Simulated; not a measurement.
## Property card for CuCl

CuCl:
```xyz
2
Lattice="0.0000 2.6450 2.6450 2.6450 0.0000 2.6450 2.6450 2.6450 0.0000" Properties=species:S:1:pos:R:3 pbc="T T T"
Cu     0.0000     0.0000     0.0000
Cl     3.9675     3.9675     3.9675
```

Space group F-43m (No. 216), zinc blende; conventional cell a = b = c = 5.2900 Å, α = β = γ = 90.00°.

Method: PBEsol in a plane-wave PAW code. Structure relaxed to zero pressure with the same functional. Other levels are named where they apply.

### Cell and energy

```yaml
volume_per_atom: 18.50 Å³
density: 4.44 g/cm³
Formation energy from the elements (no fitted shifts): -0.37 eV/atom
```

### Electronic structure

```yaml
band_gap: 0.55 eV (direct)
valence_band_maximum: at Γ
conduction_band_minimum: at Γ
electron_effective_mass: 0.20 mₑ (isotropic)
Hole effective mass, band 1 of 3 at the edge: 1.3 along [100], 5.8 along [110], 2.7 along [111] (mₑ)
Hole effective mass, band 2 of 3 at the edge: 1.3 along [100], 1.3 along [110], 2.7 along [111] (mₑ)
Hole effective mass, band 3 of 3 at the edge: 0.34 along [100], 0.28 along [110], 0.27 along [111] (mₑ)
HSE06 gap on the PBEsol cell: 2.46 eV
```

### Mechanics

```yaml
Bulk modulus (Birch–Murnaghan fit): 62.7 GPa
Pressure derivative B′: 5.1
Elastic constants (relaxed ions, GPa): C11 = 71.2, C12 = 58.5, C44 = 15.9
mechanical_stability: stable (all eigenvalues of C positive)
hill_bulk_and_shear_moduli: 62.8 and 11.0 GPa
Young's modulus: 31.1 GPa
Poisson's ratio: 0.42
debye_temperature_from_the_elastic_constants: 201 K
Piezoelectric stress constants (proper, relaxed ions, C/m²): e14 = e25 = e36 = -0.44
```

### Dielectric response

```yaml
Electronic dielectric constant ε∞ (DFPT): 5.59
Born charges (a third of the trace): Cu +1.05, Cl -1.05 e
Largest static χ(2) component: 250 pm/V
```

### Charges

```yaml
bader_charges: Cu +0.58, Cl -0.58 e
```

Measured values beside these (the calculation is for a static lattice, so differences also hold thermal and zero-point effects unless the basis says static lattice):

| quantity | measured | PBEsol | basis and source |
|---|---|---|---|
| gap (eV) | 3.39 | 0.55; HSE06 2.46 | 0 K or low temperature; 2 K; as given in arXiv:1206.3780 |
| a (Å) | 5.409 | 5.290 | 0 K or low temperature; extrapolated to low temperature; as given in arXiv:1206.3780 |
| B₀ (GPa) | 38.1 | 62.7 | temperature not stated; as given in Abhijith M. Gopakumar, M. K. Gupta, R. Mittal et al., Physical Chemistry Chemical Physics (2017), arXiv:1612.07068 |
| ε∞ | 3.61 | 5.59 | room temperature; as given in Albert Feldman, Deane Horowitz, Journal of the Optical Society of America (1969), doi:10.1364/josa.59.001406 |
| ΔH_f (eV/atom) | -0.71 | -0.37 | room temperature; 298 K; as given in CRC Handbook of Chemistry and Physics, Standard Thermodynamic Properties of Chemical Substances |

The cell was relaxed with PBEsol under the symmetry of its start. The run is not spin-polarised. Signs of piezoelectric constants follow the polarity of the cell as given. The references are the lowest solids computed at this level, not always the standard phases (solids in place of the gases).

Potentials: the later of the program's two PAW sets.
